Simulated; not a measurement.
Rock-salt RbI, treated with PBE+SOC (plane waves, PAW).

Run with plane-wave cutoff 520 eV, 8×8×8 k mesh, Fermi–Dirac smearing 0.01 eV, PAW data made under PBE.

A third-order Birch–Murnaghan fit to the energies gives V0 = 52.523 Å³/atom, B0 = 9.3 GPa, B′ = 4.9.

```tsv
V (Å³/atom)	P (GPa)
49.362	0.676
50.412	…
51.463	0.200
52.513	0.002
53.563	…
54.613	…
55.664	-0.470
```

Problem. Estimate the withheld pressures from this fit; the answers are the runs' own values.

Solution. 
- 50.412, P (GPa): 0.424
- 53.563, P (GPa): -0.174
- 54.613, P (GPa): -0.331

The formula P = (3/2) B0 (x^(7/3) − x^(5/3)) [1 + (3/4)(B′ − 4)(x^(2/3) − 1)] with x = V0/V meets the computed pressures within 0.01 GPa when these rounded values are put in.

Measured, for comparison: bulk modulus 13.1 GPa (4 K, no zero-point or thermal correction; as tabulated in Doll and Stoll (1998), arXiv:cond-mat/9801031); equilibrium volume per atom 47.89 Å³/atom (low temperature, no zero-point or thermal correction; as tabulated in Doll and Stoll (1998), arXiv:cond-mat/9801031). Computed less measured: bulk modulus -29 %, equilibrium volume per atom +9.7 %.
